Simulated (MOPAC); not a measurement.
Input file for MOPAC: PM3 on NH3 (SMILES N).

```
PM3 1SCF PRECISE CHARGE=0 THREADS=1
H3N

N      0.30393025 1    -0.18054828 1     0.19997360 1
H      0.10749778 1     0.32428454 1     1.06416388 1
H      0.61982082 1     0.49512376 1    -0.48656247 1
H     -0.57330430 1    -0.55874761 1    -0.13961966 1
```

Program output:

```
*******************************************************************************
 **                                                                           **
 **                              MOPAC v23.2.5                                **
 **                                                                           **
 *******************************************************************************
 ** MOPAC's Digital Object Identifier: https://doi.org/10.5281/zenodo.6511958 **
 **                                                                           **
 ** Please cite the open-source release paper for use of this MOPAC version:  **
 ** J. E. Moussa and J. J. P. Stewart (2026)                                  **
 ** MOPAC: An open-source semiempirical molecular orbital program             **
 ** J. Open Source Softw., 11(119), 8025, https://doi.org/10.21105/joss.08025 **
 *******************************************************************************

                              PM3 CALCULATION RESULTS

 *******************************************************************************
 *  PM3        - The PM3 Hamiltonian to be used
 *
 *
 *
 *                 CHARGE ON SYSTEM = 0
 *
 *
 *
 *  PRECISE    - TIGHTER CRITERIA TO BE USED
 *  1SCF       - DO 1 SCF AND THEN STOP
 *  THREADS=1  - MULTI-THREADING NOT USED
 *  T=         - A TIME OF 172800.0 SECONDS REQUESTED
 *  DUMP=N     - RESTART FILE WRITTEN EVERY 7200.0 SECONDS REQUESTED
 *******************************************************************************
PM3 1SCF PRECISE CHARGE=0 THREADS=1
 H3N

   ATOM   CHEMICAL          X               Y               Z
  NUMBER   SYMBOL      (ANGSTROMS)     (ANGSTROMS)     (ANGSTROMS)

     1       N          0.30393025  *  -0.18054828  *   0.19997360  *
     2       H          0.10749778  *   0.32428454  *   1.06416388  *
     3       H          0.61982082  *   0.49512376  *  -0.48656247  *
     4       H         -0.57330430  *  -0.55874761  *  -0.13961966  *



          CARTESIAN COORDINATES

    NO.       ATOM           X           Y           Z

     1         N          0.3039     -0.1805      0.2000
     2         H          0.1075      0.3243      1.0642
     3         H          0.6198      0.4951     -0.4866
     4         H         -0.5733     -0.5587     -0.1396

  H: (PM3): J. J. P. STEWART, J. COMP. CHEM. 10, 209 (1989).
  N: (PM3): J. J. P. STEWART, J. COMP. CHEM. 10, 209 (1989).

           Empirical Formula: H3 N  =     4 atoms



      MOLECULAR POINT GROUP   :   Cs


      RHF CALCULATION, NO. OF DOUBLY OCCUPIED LEVELS = 4


 -------------------------------------------------------------------------------
 PM3 1SCF PRECISE CHARGE=0 THREADS=1
 H3N



     1SCF WAS SPECIFIED, SO BFGS WAS NOT USED
     SCF FIELD WAS ACHIEVED


                              PM3 CALCULATION
                                                       MOPAC v23.2.5 Linux




          FINAL HEAT OF FORMATION =         -2.64310 KCAL/MOL =     -11.05872 KJ/MOL


          COSMO AREA              =         47.86 SQUARE ANGSTROMS
          COSMO VOLUME            =         30.10 CUBIC ANGSTROMS

          IONIZATION POTENTIAL    =          9.762104 EV
          HOMO LUMO ENERGIES (EV) =         -9.762  3.256
          NO. OF FILLED LEVELS    =          4
          MOLECULAR WEIGHT        =         17.0304         POINT GROUP:  Cs

          MOLECULAR DIMENSIONS (Angstroms)

            Atom       Atom       Distance
            H     3    H     2     1.64208
            H     4    H     3     1.41393
            N     1    H     3     0.37180


          SCF CALCULATIONS        =          1





   ATOM   CHEMICAL          X               Y               Z
  NUMBER   SYMBOL      (ANGSTROMS)     (ANGSTROMS)     (ANGSTROMS)

     1       N          0.30393025  *  -0.18054828  *   0.19997360  *
     2       H          0.10749778  *   0.32428454  *   1.06416388  *
     3       H          0.61982082  *   0.49512376  *  -0.48656247  *
     4       H         -0.57330430  *  -0.55874761  *  -0.13961966  *

                             CARTESIAN COORDINATES

   1    N        0.303930250    -0.180548280     0.199973600
   2    H        0.107497780     0.324284540     1.064163880
   3    H        0.619820820     0.495123760    -0.486562470
   4    H       -0.573304300    -0.558747610    -0.139619660


           Empirical Formula: H3 N  =     4 atoms



      MOLECULAR POINT GROUP   :   Cs


                  EIGENVALUES
 -28.53952 -15.01916 -14.99897  -9.76210   3.25616   5.19451   5.19881


              NET ATOMIC CHARGES AND DIPOLE CONTRIBUTIONS

  ATOM NO.   TYPE          CHARGE      No. of ELECS.   s-Pop       p-Pop
    1          N           0.000585        4.9994     1.43489     3.56452
    2          H           0.000503        0.9995     0.99950
    3          H          -0.000457        1.0005     1.00046
    4          H          -0.000631        1.0006     1.00063
 DIPOLE           X         Y         Z       TOTAL
 POINT-CHG.     0.001     0.001     0.005     0.005
 HYBRID        -1.069     1.133    -0.232     1.574
 SUM           -1.067     1.134    -0.227     1.573


          ATOMIC ORBITAL ELECTRON POPULATIONS

     Atom    s        px        py        pz
    1  N   1.43489   1.26832   1.30548   0.99072
    2  H   0.99950
    3  H   1.00046
    4  H   1.00063

 **********************
 *                    *
 * JOB ENDED NORMALLY *
 *                    *
 **********************




 == MOPAC DONE ==
```

The run finished.

Cost: roughly 0.020 core-seconds.
